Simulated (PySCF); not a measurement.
These are PySCF 2.14.0 with M06-2X/def2-TZVP // PBE0-D3(BJ)/def2-SVP values and carry that method's errors.

```python
import json, numpy as np
from pyscf import gto, dft
from fastk import lowrank_exchange
atoms = """
S     -0.023511     0.623641    -0.000001
H     -0.958566    -0.348401     0.000004
H      0.982077    -0.275240    -0.000003
"""
def scf(charge, spin, dm0=None):
    mol = gto.M(atom=atoms, basis='def2-tzvp', ecp={}, charge=charge, spin=spin, verbose=4, max_memory=7560)
    mf = dft.KS(mol, xc='m062x').density_fit(auxbasis="def2-universal-jkfit")
    mf.grids.level = 4
    mf.conv_tol = 1e-8
    mf.max_cycle = 60
    mf.kernel(dm0)
    if not mf.converged:
        mf = mf.newton().run(mf.mo_coeff, mf.mo_occ).undo_soscf()
    return mf
mf = scf(0, 0)
lowrank_exchange(mf)  # same exchange matrices as the stock routine, built faster for response steps
e, occ = np.ravel(mf.mo_energy), np.ravel(mf.mo_occ)
ev = 27.211386245988
occupied, empty = np.sort(e[occ > 0]) * ev, np.sort(e[occ == 0]) * ev
print("highest occupied levels (eV):", np.round(occupied[-6:], 3))
print("lowest empty levels (eV):", np.round(empty[:6], 3))
res = dict(converged=bool(mf.converged), energy=mf.e_tot, dispersion=float(mf.get_dispersion()) if mf.do_disp() else 0.0, nlc=bool(mf.do_nlc()), nao=mf.mol.nao, cycles=mf.cycles,
           occupied=occupied[-8:].tolist(), empty=empty[:8].tolist(), dipole=mf.dip_moment().tolist(), s2=float(mf.spin_square()[0]),
           mulliken=mf.mulliken_pop(verbose=3)[1].tolist(), meta_lowdin=mf.mulliken_meta(verbose=3)[1].tolist())
mf.grids = dft.gen_grid.Grids(mf.mol).set(level=2).build()  # coarser grid for the response steps
dm = mf.make_rdm1()
res["vertical"] = []
for charge, spin in [(1, 1)]:
    ion = scf(charge, spin, np.array([dm / 2, dm / 2]) if dm.ndim == 2 else dm.sum(0))
    res["vertical"].append(dict(charge=charge, spin=spin, energy=ion.e_tot, converged=bool(ion.converged), s2=float(ion.spin_square()[0]), homo=float(np.ravel(ion.mo_energy)[np.ravel(ion.mo_occ) > 0].max() * ev)))
json.dump(res, open("result.json", "w"))
```

Output (fastk is a local helper that only speeds up exchange builds; the second block of atomic charges is the meta-Löwdin one):

```
nuclear repulsion = 12.8273403737578
number of shells = 21
number of NR pGTOs = 79
number of NR cGTOs = 49
basis = def2-tzvp
ecp = {}

******** <class 'pyscf.df.df_jk.DFRKS'> ********
method = DFRKS
initial guess = minao
damping factor = 0
level_shift factor = 0
DIIS = <class 'pyscf.scf.diis.CDIIS'>
diis_start_cycle = 1
diis_space = 8
diis_damp = 0
SCF conv_tol = 1e-08
SCF conv_tol_grad = None
SCF max_cycles = 60
direct_scf = False
XC library pyscf.dft.libxc version 7.1.2
    S. Lehtola, C. Steigemann, M. J. T. Oliveira, and M. A. L. Marques,  SoftwareX 7, 1–5 (2018)
XC functionals = m062x
    Y. Zhao and D. G. Truhlar,  Theor. Chem. Acc. 120, 215 (2008)
    Y. Zhao and D. G. Truhlar,  Theor. Chem. Acc. 120, 215 (2008)
radial grids:
    Treutler-Ahlrichs [JCP 102, 346 (1995); DOI:10.1063/1.469408] (M4) radial grids

becke partition: Becke, JCP 88, 2547 (1988); DOI:10.1063/1.454033
grids dens level: 4
symmetrized grids: False
small_rho_cutoff = 0
Initial guess from minao.
tot grids = 60112
******** <class 'pyscf.df.df.DF'> ********
auxbasis = def2-universal-jkfit
init E= -399.260523746904
  HOMO = -0.3111214284529  LUMO = 0.00882587790296122  gap/eV = 8.70621
cycle= 1 E= -399.366386960012  delta_E= -0.106  |g|= 0.179  |ddm|= 1.03
  HOMO = -0.296903748868505  LUMO = 0.0548239746288834  gap/eV = 9.57100
cycle= 2 E= -399.374702674295  delta_E= -0.00832  |g|= 0.122  |ddm|= 0.292
  HOMO = -0.32049747208503  LUMO = 0.0516455861956516  gap/eV = 10.12653
cycle= 3 E= -399.378930916814  delta_E= -0.00423  |g|= 0.0136  |ddm|= 0.119
  HOMO = -0.319221307393086  LUMO = 0.054648223758459  gap/eV = 10.17351
cycle= 4 E= -399.378965791419  delta_E= -3.49e-05  |g|= 0.00271  |ddm|= 0.0113
  HOMO = -0.319305467986585  LUMO = 0.0549302359800751  gap/eV = 10.18347
cycle= 5 E= -399.378968567126  delta_E= -2.78e-06  |g|= 0.000669  |ddm|= 0.00285
  HOMO = -0.319159103950309  LUMO = 0.0549680555673002  gap/eV = 10.18052
cycle= 6 E= -399.378968694223  delta_E= -1.27e-07  |g|= 0.000142  |ddm|= 0.00071
  HOMO = -0.319196993140626  LUMO = 0.0549427365926685  gap/eV = 10.18086
cycle= 7 E= -399.378968700425  delta_E= -6.2e-09  |g|= 2e-05  |ddm|= 0.000167
  HOMO = -0.319191305347331  LUMO = 0.0549465505570807  gap/eV = 10.18081
Extra cycle  E= -399.378968700583  delta_E= -1.58e-10  |g|= 9.31e-06  |ddm|= 3.06e-05
converged SCF energy = -399.378968700583
highest occupied levels (eV): [-168.243 -168.152  -22.492  -13.659  -11.605   -8.686]
lowest empty levels (eV): [1.495 1.602 5.932 7.036 8.881 9.017]
Dipole moment(X, Y, Z, Debye):  0.04311, -1.14321,  0.00000
 ** Mulliken atomic charges  **
charge of    0S =     -0.33569
charge of    1H =      0.16785
charge of    2H =      0.16784
 ** Mulliken atomic charges  **
charge of    0S =     -0.20321
charge of    1H =      0.10160
charge of    2H =      0.10161
tot grids = 22496

nuclear repulsion = 12.8273403737578
number of shells = 21
number of NR pGTOs = 79
number of NR cGTOs = 49
basis = def2-tzvp
ecp = {}

******** <class 'pyscf.df.df_jk.DFUKS'> ********
method = DFUKS
initial guess = minao
damping factor = 0
level_shift factor = 0
DIIS = <class 'pyscf.scf.diis.CDIIS'>
diis_start_cycle = 1
diis_space = 8
diis_damp = 0
SCF conv_tol = 1e-08
SCF conv_tol_grad = None
SCF max_cycles = 60
direct_scf = False
number electrons alpha = 9  beta = 8
XC library pyscf.dft.libxc version 7.1.2
    S. Lehtola, C. Steigemann, M. J. T. Oliveira, and M. A. L. Marques,  SoftwareX 7, 1–5 (2018)
XC functionals = m062x
    Y. Zhao and D. G. Truhlar,  Theor. Chem. Acc. 120, 215 (2008)
    Y. Zhao and D. G. Truhlar,  Theor. Chem. Acc. 120, 215 (2008)
radial grids:
    Treutler-Ahlrichs [JCP 102, 346 (1995); DOI:10.1063/1.469408] (M4) radial grids

becke partition: Becke, JCP 88, 2547 (1988); DOI:10.1063/1.454033
grids dens level: 4
symmetrized grids: False
small_rho_cutoff = 0
tot grids = 60112
******** <class 'pyscf.df.df.DF'> ********
auxbasis = def2-universal-jkfit
init E= -399.378968700583
  alpha nocc = 9  HOMO = -0.319194581868409  LUMO = 0.0549448427030464
  beta  nocc = 8  HOMO = -0.426485496449612  LUMO = -0.319194581868409

WARN: HOMO -0.319194581868409 >= LUMO -0.319194581868409

cycle= 1 E= -398.95388256265  delta_E= 0.425  |g|= 0.24  |ddm|= 0.535
  alpha nocc = 9  HOMO = -0.776767214830787  LUMO = -0.276591784442218
  beta  nocc = 8  HOMO = -0.816692178382464  LUMO = -0.526234813024541
  HOMO = -0.776767214831  LUMO = -0.526234813025  gap/eV = 6.81733
cycle= 2 E= -398.987529649317  delta_E= -0.0336  |g|= 0.147  |ddm|= 0.465
  alpha nocc = 9  HOMO = -0.711381645183955  LUMO = -0.234875108991552
  beta  nocc = 8  HOMO = -0.755201486253132  LUMO = -0.455823912293848
  HOMO = -0.711381645184  LUMO = -0.455823912294  gap/eV = 6.95408
cycle= 3 E= -398.996072150654  delta_E= -0.00854  |g|= 0.0143  |ddm|= 0.147
  alpha nocc = 9  HOMO = -0.705086423921866  LUMO = -0.228243446985235
  beta  nocc = 8  HOMO = -0.74786415072618  LUMO = -0.444196298997081
  HOMO = -0.705086423922  LUMO = -0.444196298997  gap/eV = 7.09918
cycle= 4 E= -398.996199881526  delta_E= -0.000128  |g|= 0.00413  |ddm|= 0.0204
  alpha nocc = 9  HOMO = -0.705908729869112  LUMO = -0.227791960927107
  beta  nocc = 8  HOMO = -0.747341710837343  LUMO = -0.443078220318007
  HOMO = -0.705908729869  LUMO = -0.443078220318  gap/eV = 7.15198
cycle= 5 E= -398.996216619464  delta_E= -1.67e-05  |g|= 0.00137  |ddm|= 0.00558
  alpha nocc = 9  HOMO = -0.70631902960983  LUMO = -0.227911278419509
  beta  nocc = 8  HOMO = -0.747583722138351  LUMO = -0.442961126809134
  HOMO = -0.70631902961  LUMO = -0.442961126809  gap/eV = 7.16633
cycle= 6 E= -398.99621904654  delta_E= -2.43e-06  |g|= 0.000461  |ddm|= 0.00208
  alpha nocc = 9  HOMO = -0.706378985040875  LUMO = -0.227923320445537
  beta  nocc = 8  HOMO = -0.747566235338084  LUMO = -0.442921875368871
  HOMO = -0.706378985041  LUMO = -0.442921875369  gap/eV = 7.16903
cycle= 7 E= -398.996219371918  delta_E= -3.25e-07  |g|= 0.000131  |ddm|= 0.000747
  alpha nocc = 9  HOMO = -0.706380805790936  LUMO = -0.227931797082427
  beta  nocc = 8  HOMO = -0.747581520008186  LUMO = -0.442932116622242
  HOMO = -0.706380805791  LUMO = -0.442932116622  gap/eV = 7.16880
cycle= 8 E= -398.996219406059  delta_E= -3.41e-08  |g|= 2.21e-05  |ddm|= 0.000277
  alpha nocc = 9  HOMO = -0.706376785153939  LUMO = -0.2279306074192
  beta  nocc = 8  HOMO = -0.747576648078958  LUMO = -0.442932002904758
  HOMO = -0.706376785154  LUMO = -0.442932002905  gap/eV = 7.16870
cycle= 9 E= -398.996219406928  delta_E= -8.69e-10  |g|= 3.04e-06  |ddm|= 4.59e-05
  alpha nocc = 9  HOMO = -0.706377134989442  LUMO = -0.227930499003868
  beta  nocc = 8  HOMO = -0.747576163282091  LUMO = -0.442932127100487
  HOMO = -0.706377134989  LUMO = -0.4429321271  gap/eV = 7.16870
Extra cycle  E= -398.996219406942  delta_E= -1.36e-11  |g|= 1.21e-06  |ddm|= 4.4e-06
converged SCF energy = -398.996219406942  <S^2> = 0.7545387  2S+1 = 2.0045336
```

Cost: about 13 core-seconds (a rough figure).
